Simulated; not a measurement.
# BH2− (singlet): one geometry, many settings

What do other methods and options give for BH2− (singlet) at this geometry, and how long do they take?

Computed with an electronic-structure code, Gaussian basis. Level: the settings change from run to run.

10 further runs of the same task are left out: 3 that didn't finish, 7 set aside as unsound or not needed.

## 1. The geometry

The geometry is a PBE0/def2-TZVPD stationary point (not a proven minimum).

3 atoms, charge -1, spin multiplicity 1.

Atoms are counted from 1 here; the program's logs count them from 0.

Bond lengths: B1–H2 1.247 Å, B1–H3 1.247 Å. Angles: H2–B1–H3 102.0°.

## 2. MP2 on RHF/cc-pVTZ-DK

File in.yaml:

```yaml
crystal:
  periodic: [false, false, false]
  atoms:
    - {symbol: B, position_ang: [0.000000, -0.123368, 0.000000]}
    - {symbol: H, position_ang: [0.000000, 0.661614, -0.969076]}
    - {symbol: H, position_ang: [0.000000, 0.661614, 0.969076]}
basis:
  gaussian: {orbitals: cc-pVTZ-DK}
total_charge: -1
magnetization: {spin_polarized: false}
correlation: {method: mp2, electrons: outside_noble_gas}
output: {forces: true}
```

On the command line:

```sh
> dft run in.yaml --threads 1 --pin off --events-out ev --progress --plain --max-ram 2393MiB
```

What it wrote:

```text
Functional definition: HF
  name "HF"
  cite "Fock, Z. Phys. 61, 126 (1930) doi:10.1007/BF01340294"
  parent pbe
  exchange = exact_x
  correlation = 0
327 factors; integrals over basis functions are off by at most 6.8e-4 eV
mean field evaluation 1: about -698.9941 eV, gradient 1.2e1 eV
mean field evaluation 2: about -698.9938 eV, gradient 1.2e1 eV
mean field evaluation 4: about -699.7867 eV, gradient 1.2e0 eV
mean field evaluation 8: about -699.8027 eV, gradient 3.3e-3 eV
mean field -699.80271019 eV, -25.7172752563 hartree, gradient 1.9e-6 eV, S^2 0.000000; 0 other end points of the search recorded, 0 dependent functions left out; unrestricted orbitals would lower it
mean field evaluation 16: about -700.1093 eV, gradient 1.6e0 eV
1 core orbitals not correlated: weight in the atoms' cores, before any rotation towards them, 1.000 or more for the frozen orbitals, at most 0.000 for the correlated occupied ones
reference -699.80271019 eV, -25.7172752563 hartree; 3, 3 occupied and 54, 54 virtual orbitals, 327 factors
second order -3.21857853 eV of doubles, -0.00000000 eV of singles
the calculation of the forces begins
Total energy: -703.02128872 eV, -25.8355558356 hartree
Relativity: scalar
Atom 0 at     0.000000    -0.123368     0.000000 Å, force    -0.000000    -0.156336     0.000000 eV/Å
Atom 1 at     0.000000     0.661614    -0.969076 Å, force    -0.000000     0.078168     0.019788 eV/Å
Atom 2 at     0.000000     0.661614     0.969076 Å, force     0.000000     0.078168    -0.019788 eV/Å
Dipole moment:    -0.000000     0.541051     0.000000 e Å
```

Wall time 0.24 s (1 thread of Arm Neoverse V2, shared host).

## 3. BCCD(T) on RHF/pcseg-2

in.yaml, as its differences from that of step 2:

```diff
@@ -7,6 +7,8 @@
 basis:
-  gaussian: {orbitals: cc-pVTZ-DK}
+  gaussian: {orbitals: pcseg-2}
 total_charge: -1
 magnetization: {spin_polarized: false}
-correlation: {method: mp2, electrons: outside_noble_gas}
-output: {forces: true}
+hamiltonian: {pseudopotentials: {relativity: none}}
+correlation: {method: bccd_t, electrons: valence}
+accuracy: high
+scf: {lower_state_search: light}
```

Launched as before.

What it wrote, shortened:

```text
Functional definition: HF
  name "HF"
  cite "Fock, Z. Phys. 61, 126 (1930) doi:10.1007/BF01340294"
  parent pbe
[...]
908 factors; integrals over basis functions are off by at most 2.9e-9 eV
[...]
mean field -699.73414323 eV, -25.7147554669 hartree, gradient 7.5e-8 eV, S^2 0.000000; 1 other end points of the search recorded, 0 dependent functions left out; unrestricted orbitals would lower it
determinant -699.73414323 eV, -25.7147554669 hartree, with singles and doubles -703.57045077 eV, -25.8557371684 hartree
determinant -696.38213019 eV, -25.5915712599 hartree, with singles and doubles -700.14669639 eV, -25.7299165157 hartree
1 core orbitals not correlated: weight in the atoms' cores, before any rotation towards them, 1.000 or more for the frozen orbitals, at most 0.000 for the correlated occupied ones
reference -699.73414323 eV, -25.7147554669 hartree; 3, 3 occupied and 54, 54 virtual orbitals, 908 factors
second order -3.10130881 eV of doubles, -0.00000000 eV of singles
cycle   1  -3.72508810 eV  change   -2.4e-1 eV  update   1.7e-2
[...]
cycle  23  -3.73060716 eV  change   2.9e-10 eV  update  3.0e-10
perturbative correction -0.11638666 eV, -0.0042771309 hartree
Total energy: -703.58113705 eV, -25.8561298822 hartree
```

Run time: 1.4 s. Hardware: 1 thread of Arm Neoverse V2, shared host.

From the report: correlation -3.8470 eV; largest double amplitude 0.09.

## 4. NEVPT4(SD)(6,5)/cc-pVDZ

File in.yaml:

```yaml
crystal:
  periodic: [false, false, false]
  atoms:
    - {symbol: B, position_ang: [0.000000, -0.123368, 0.000000]}
    - {symbol: H, position_ang: [0.000000, 0.661614, -0.969076]}
    - {symbol: H, position_ang: [0.000000, 0.661614, 0.969076]}
basis:
  gaussian: {orbitals: cc-pVDZ, fitting: {mean_field: def2-universal-jkfit}}
total_charge: -1
correlation: {method: fic_nevpt4_sd, electrons: outside_noble_gas, active_space: {window: {electrons: 6, orbitals: 5}}}
```

The command is unchanged.

What it wrote:

```text
Functional definition: HF
  name "HF"
  cite "Fock, Z. Phys. 61, 126 (1930) doi:10.1007/BF01340294"
  parent pbe
  exchange = exact_x
  correlation = 0
111 factors; integrals over basis functions are off by at most 3.3e-1 eV
mean field evaluation 1: about -698.5054 eV, gradient 1.1e1 eV
mean field evaluation 2: about -699.1271 eV, gradient 3.0e0 eV
mean field evaluation 4: about -699.1974 eV, gradient 2.2e-1 eV
mean field -699.19822317 eV, -25.6950607680 hartree, gradient 2.0e-6 eV, S^2 0.000000; 0 other end points of the search recorded, 0 dependent functions left out; unrestricted orbitals would lower it
reference -699.19822317 eV, -25.6950607680 hartree; 4, 4 occupied and 20, 20 virtual orbitals, 111 factors
state -700.04642329 eV, -25.7262315472 hartree
state -700.04642329 eV, -25.7262315472 hartree; corrected -702.47587030 eV, -25.8155120784 hartree
Total energy: -702.47587030 eV, -25.8155120784 hartree
```

Wall time 0.36 s (1 thread of Arm Neoverse V2, shared host).

From the report: 52 determinants; active occupations 2.00, 1.98, 1.89, 0.10, 0.02.

## 5. MRCISD+Q(relaxed)(2,6)/def2-mTZVP

File in.yaml:

```yaml
crystal:
  periodic: [false, false, false]
  atoms:
    - {symbol: B, position_ang: [0.000000, -0.123368, 0.000000]}
    - {symbol: H, position_ang: [0.000000, 0.661614, -0.969076]}
    - {symbol: H, position_ang: [0.000000, 0.661614, 0.969076]}
basis:
  gaussian: {orbitals: def2-mTZVP}
total_charge: -1
correlation: {method: fic_mrcisd_q_relaxed, electrons: outside_noble_gas, active_space: {window: {electrons: 2, orbitals: 6}}}
```

Same command.

What it wrote, shortened:

```text
Functional definition: HF
  name "HF"
  cite "Fock, Z. Phys. 61, 126 (1930) doi:10.1007/BF01340294"
  parent pbe
[...]
247 factors; integrals over basis functions are off by at most 9.3e-4 eV
[...]
mean field -699.59430364 eV, -25.7096164566 hartree, gradient 5.1e-6 eV, S^2 0.000000; 0 other end points of the search recorded, 0 dependent functions left out; unrestricted orbitals would lower it
reference -699.59430364 eV, -25.7096164566 hartree; 4, 4 occupied and 21, 21 virtual orbitals, 247 factors
state -700.41087758 eV, -25.7396249955 hartree
contracted CI cycle   1: correlation 0.00000000 eV, 0.0000000000 hartree, residual 1.10e1 eV
contracted CI cycle   2: correlation -1.76422327 eV, -0.0648340094 hartree, residual 2.89e0 eV
contracted CI cycle   3: correlation -1.89826333 eV, -0.0697598905 hartree, residual 1.10e0 eV
contracted CI cycle   4: correlation -1.91838610 eV, -0.0704993890 hartree, residual 5.42e-1 eV
contracted CI cycle   5: correlation -1.92352611 eV, -0.0706882809 hartree, residual 2.20e-1 eV
contracted CI cycle   6: correlation -1.92447809 eV, -0.0707232652 hartree, residual 8.82e-2 eV
contracted CI cycle   7: correlation -1.92462817 eV, -0.0707287808 hartree, residual 4.05e-2 eV
contracted CI cycle   8: correlation -1.92466212 eV, -0.0707300284 hartree, residual 2.06e-2 eV
contracted CI cycle   9: correlation -1.92467128 eV, -0.0707303650 hartree, residual 1.03e-2 eV
contracted CI cycle  10: correlation -1.92467361 eV, -0.0707304506 hartree, residual 5.34e-3 eV
contracted CI cycle  11: correlation -1.92467421 eV, -0.0707304726 hartree, residual 2.62e-3 eV
contracted CI cycle  12: correlation -1.92467433 eV, -0.0707304772 hartree, residual 1.09e-3 eV
state -700.41087758 eV, -25.7396249955 hartree; corrected -702.41652541 eV, -25.8133311937 hartree
Total energy: -702.41652541 eV, -25.8133311937 hartree
```

Wall time 1.1 s (1 thread of Arm Neoverse V2, shared host).

From the report: 18 determinants; active occupations 1.90, 0.06, 0.03, 0.01, 0.00, 0.00.

## 6. CASSCF(8,7)/def2-SVPD

File in.yaml:

```yaml
crystal:
  periodic: [false, false, false]
  atoms:
    - {symbol: B, position_ang: [0.000000, -0.123368, 0.000000]}
    - {symbol: H, position_ang: [0.000000, 0.661614, -0.969076]}
    - {symbol: H, position_ang: [0.000000, 0.661614, 0.969076]}
basis:
  gaussian: {orbitals: def2-SVPD}
total_charge: -1
correlation: {active_space: {window: {electrons: 8, orbitals: 7}, states: [{multiplicity: 1, weights: [0.5, 1, 1, 0.5]}], root: 1}}
output: {forces: true}
```

Same command.

What it wrote, shortened:

```text
Functional definition: HF
  name "HF"
  cite "Fock, Z. Phys. 61, 126 (1930) doi:10.1007/BF01340294"
  parent pbe
[...]
610 factors; integrals over basis functions are off by at most 2.0e-7 eV
[...]
a density is far from that of the atoms, so the factors are made again for it
648 factors; integrals over basis functions are off by at most 1.8e-7 eV
[...]
mean field -698.91612673 eV, -25.6846939150 hartree, gradient 1.2e-6 eV, S^2 0.000000; 1 other end points of the search recorded, 0 dependent functions left out
reference -698.91612673 eV, -25.6846939150 hartree; 4, 4 occupied and 32, 32 virtual orbitals, 648 factors
state -699.29096611 eV, -25.6984690080 hartree
state -697.95093125 eV, -25.6492236352 hartree
state -697.19591739 eV, -25.6214773879 hartree
state -695.43946023 eV, -25.5569287775 hartree
[...]
WARN: the results are in doubt because the forces break the atoms' symmetry
Total energy: -697.95093125 eV, -25.6492236352 hartree
Atom 0 at     0.000000    -0.123368     0.000000 Å, force    -0.000000     2.147796    -0.405011 eV/Å
Atom 1 at     0.000000     0.661614    -0.969076 Å, force    -0.000000    -1.237933    -0.559851 eV/Å
Atom 2 at     0.000000     0.661614     0.969076 Å, force     0.000000    -0.909862     0.964862 eV/Å
Dipole moment:     0.000000     0.202555     0.011031 e Å
In doubt: the forces break the atoms' symmetry
```

Run time: 1.9 s. Hardware: 1 thread of Arm Neoverse V2, shared host.

From the report: 1,225 determinants; active occupations (of the averaged states) 2.00, 1.99, 1.97, 1.01, 0.68, 0.32, 0.02. The program marks this result as in doubt; its last lines say why.

## 7. BCCD/6-31++G**

File in.yaml:

```yaml
crystal:
  periodic: [false, false, false]
  atoms:
    - {symbol: B, position_ang: [0.000000, -0.123368, 0.000000]}
    - {symbol: H, position_ang: [0.000000, 0.661614, -0.969076]}
    - {symbol: H, position_ang: [0.000000, 0.661614, 0.969076]}
basis:
  gaussian: {orbitals: "6-31++G**"}
total_charge: -1
magnetization: {spin_polarized: false}
hamiltonian: {xc: {name: PBE0}}
correlation: {method: bccd, electrons: valence}
```

Same command.

What it wrote, shortened:

```text
Functional definition: PBE0
  name "PBE0"
  cite "Adamo & Barone, J. Chem. Phys. 110, 6158 (1999) doi:10.1063/1.478522"
  cite "Perdew, Burke & Ernzerhof, Phys. Rev. Lett. 77, 3865 (1996) doi:10.1103/PhysRevLett.77.3865"
  parent pbe
[...]
279 factors; integrals over basis functions are off by at most 1.0e-3 eV
[...]
mean field -704.48864667 eV, -25.8894802454 hartree, gradient 8.6e-6 eV, S^2 0.000000; 0 other end points of the search recorded, 0 dependent functions left out; unrestricted orbitals would lower it
[...]
1 core orbitals not correlated: weight in the atoms' cores, before any rotation towards them, 1.000 or more for the frozen orbitals, at most 0.000 for the correlated occupied ones
reference -699.57733589 eV, -25.7089929035 hartree; 3, 3 occupied and 27, 27 virtual orbitals, 279 factors
second order -2.66117983 eV of doubles, -0.06174810 eV of singles
cycle   1  -3.07954361 eV  change   -3.6e-1 eV  update   5.9e-2
[...]
cycle  11  -3.27003843 eV  change   -1.8e-6 eV  update   4.1e-6
Total energy: -702.84737432 eV, -25.8291645993 hartree
```

It took 0.39 s on 1 thread of Arm Neoverse V2, shared host.

From the report: correlation -3.2700 eV; largest double amplitude 0.12.

## 8. CCSDT(Q)/B on RHF/STO-3G

in.yaml, as its differences from that of step 7:

```diff
@@ -7,6 +7,7 @@
 basis:
-  gaussian: {orbitals: "6-31++G**"}
+  gaussian: {orbitals: STO-3G}
 total_charge: -1
 magnetization: {spin_polarized: false}
-hamiltonian: {xc: {name: PBE0}}
-correlation: {method: bccd, electrons: valence}
+correlation: {method: ccsdt_q_b, electrons: outside_noble_gas, diis_vectors: 2}
+scf: {lower_state_search: full}
+output: {forces: true}
```

Launched as before.

What it wrote, shortened:

```text
Functional definition: HF
  name "HF"
  cite "Fock, Z. Phys. 61, 126 (1930) doi:10.1007/BF01340294"
  parent pbe
[...]
92 factors; integrals over basis functions are off by at most 1.6e-8 eV
[...]
mean field -684.42631381 eV, -25.1522031116 hartree, gradient 5.2e-7 eV, S^2 0.000000; 0 other end points of the search recorded, 0 dependent functions left out; unrestricted orbitals would lower it
1 core orbitals not correlated: weight in the atoms' cores, before any rotation towards them, 1.000 or more for the frozen orbitals, at most 0.000 for the correlated occupied ones
reference -684.42631381 eV, -25.1522031116 hartree; 3, 3 occupied and 3, 3 virtual orbitals, 92 factors
second order -0.82609024 eV of doubles, -0.00000000 eV of singles
cycle   1  -1.12723773 eV  change   -3.0e-1 eV  update   5.8e-2
[...]
cycle  16  -1.43815152 eV  change   -3.1e-7 eV  update   1.2e-7
perturbative correction -0.00147871 eV, -0.0000543415 hartree
[...]
Total energy: -685.86594403 eV, -25.2051085465 hartree
Atom 0 at     0.000000    -0.123368     0.000000 Å, force    -0.000000    -1.164486     0.000000 eV/Å
Atom 1 at     0.000000     0.661614    -0.969076 Å, force     0.000000     0.582243     0.263543 eV/Å
Atom 2 at     0.000000     0.661614     0.969076 Å, force    -0.000000     0.582243    -0.263543 eV/Å
Dipole moment:     0.000000     0.223412    -0.000000 e Å
```

It took 0.84 s on 1 thread of Arm Neoverse V2, shared host.

From the report: correlation -1.4396 eV; T1 0.008; largest double amplitude 0.22.

## 9. CCSD on UHF/cc-pVDZ

File in.yaml:

```yaml
crystal:
  periodic: [false, false, false]
  atoms:
    - {symbol: B, position_ang: [0.000000, -0.123368, 0.000000]}
    - {symbol: H, position_ang: [0.000000, 0.661614, -0.969076]}
    - {symbol: H, position_ang: [0.000000, 0.661614, 0.969076]}
basis:
  gaussian: {orbitals: cc-pVDZ}
total_charge: -1
magnetization: {spin_polarized: true, initial_magnetization: 0}
correlation: {method: ccsd, electrons: outside_noble_gas}
```

Launched as before.

What it wrote, shortened:

```text
Functional definition: HF
  name "HF"
  cite "Fock, Z. Phys. 61, 126 (1930) doi:10.1007/BF01340294"
  parent pbe
[...]
219 factors; integrals over basis functions are off by at most 1.1e-3 eV
[...]
mean field -699.58220459 eV, -25.7091718249 hartree, gradient 5.5e-6 eV, S^2 0.710258; 8 other end points of the search recorded, 0 dependent functions left out
determinant -699.58220459 eV, -25.7091718249 hartree, with singles and doubles -702.51861384 eV, -25.8170828742 hartree
determinant -698.85225219 eV, -25.6823465691 hartree, with singles and doubles -702.08406675 eV, -25.8011135635 hartree
determinant -699.58220459 eV, -25.7091718249 hartree, with singles and doubles -702.52879671 eV, -25.8174570881 hartree
determinant -698.85225219 eV, -25.6823465691 hartree, with singles and doubles -702.10160313 eV, -25.8017580135 hartree
determinant -699.19771300 eV, -25.6950420196 hartree, with singles and doubles -702.51297122 eV, -25.8168755120 hartree
determinant -699.19771300 eV, -25.6950420196 hartree, with singles and doubles -702.51371298 eV, -25.8169027711 hartree
1 core orbitals not correlated: weight in the atoms' cores, before any rotation towards them, 1.000 or more for the frozen orbitals, at most 0.000 for the correlated occupied ones
reference -699.58220459 eV, -25.7091718249 hartree; 3, 3 occupied and 20, 20 virtual orbitals, 219 factors
second order -2.30778730 eV of doubles, -0.00000000 eV of singles
cycle   1  -2.94659042 eV  change    1.7e-6 eV  update   2.9e-6
Total energy: -702.52879502 eV, -25.8174570257 hartree
```

Run time: 0.51 s. Hardware: 1 thread of Arm Neoverse V2, shared host.

From the report: ⟨S²⟩ of the determinant 0.710 (pure singlet: 0.00); correlation -2.9466 eV; T1 0.054; largest double amplitude 0.05. The determinant is far from a pure spin state, so its energy mixes those of several spin states (harmless only where they are near-degenerate, as at dissociation).

## 10. NEVPT4(SD)(6,6)/6-31++G**

File in.yaml:

```yaml
crystal:
  periodic: [false, false, false]
  atoms:
    - {symbol: B, position_ang: [0.000000, -0.123368, 0.000000]}
    - {symbol: H, position_ang: [0.000000, 0.661614, -0.969076]}
    - {symbol: H, position_ang: [0.000000, 0.661614, 0.969076]}
basis:
  gaussian: {orbitals: "6-31++G**"}
total_charge: -1
correlation: {method: fic_nevpt4_sd, electrons: outside_noble_gas, active_space: {window: {electrons: 6, orbitals: 6}}}
scf: {lower_state_search: off}
```

Launched as before.

What it wrote, shortened:

```text
Functional definition: HF
  name "HF"
  cite "Fock, Z. Phys. 61, 126 (1930) doi:10.1007/BF01340294"
  parent pbe
[...]
279 factors; integrals over basis functions are off by at most 1.0e-3 eV
[...]
mean field -699.67466262 eV, -25.7125695949 hartree, gradient 3.1e-6 eV, S^2 0.000000; 0 other end points of the search recorded, 0 dependent functions left out
reference -699.67466262 eV, -25.7125695949 hartree; 4, 4 occupied and 27, 27 virtual orbitals, 279 factors
state -701.11822327 eV, -25.7656194702 hartree
state -701.11822327 eV, -25.7656194702 hartree; corrected -702.80328985 eV, -25.8275445247 hartree
Total energy: -702.80328985 eV, -25.8275445247 hartree
Checks for a lower state left out: stability, starts, cluster_reference, orbital_swaps, neighbouring_geometries, increment
```

It took 0.6 s on 1 thread of Arm Neoverse V2, shared host.

From the report: 208 determinants; active occupations 1.98, 1.97, 1.93, 0.07, 0.02, 0.02.

## 11. All runs side by side

 † marks a result that the program doubts.

| level | correlated | functions | energy (eV) | time |
| --- | --- | --- | --- | --- |
| MP2 on RHF/cc-pVTZ-DK | outside noble gas | 58 | -703.0213 | 0.24 s |
| BCCD(T) on RHF/pcseg-2 | valence | 58 | -703.5811 | 1.4 s |
| NEVPT4(SD)(6,5)/cc-pVDZ | outside noble gas | 24 | -702.4759 | 0.36 s |
| MRCISD+Q(relaxed)(2,6)/def2-mTZVP | outside noble gas | 25 | -702.4165 | 1.1 s |
| CASSCF(8,7)/def2-SVPD (excited root 1 of an average) † |  | 36 | -697.9509 | 1.9 s |
| BCCD/6-31++G** (on PBE0 orbitals) | valence | 31 | -702.8474 | 0.39 s |
| CCSDT(Q)/B on RHF/STO-3G | outside noble gas | 7 | -685.8659 | 0.84 s |
| CCSD on UHF/cc-pVDZ | outside noble gas | 24 | -702.5288 | 0.51 s |
| NEVPT4(SD)(6,6)/6-31++G** | outside noble gas | 31 | -702.8033 | 0.6 s |

## 12. Results

| quantity | value |
| --- | --- |
| runs | 9 |
| quickest | MP2 on RHF/cc-pVTZ-DK, 0.24 s |
| slowest | CASSCF(8,7)/def2-SVPD (excited root 1 of an average) †, 1.9 s |

Total energies in different bases, with other cores or another treatment of relativity can't be set against each other. CASSCF(8,7)/def2-SVPD (excited root 1 of an average) † took 8 times as long as MP2 on RHF/cc-pVTZ-DK; the jobs differ in more than the method.
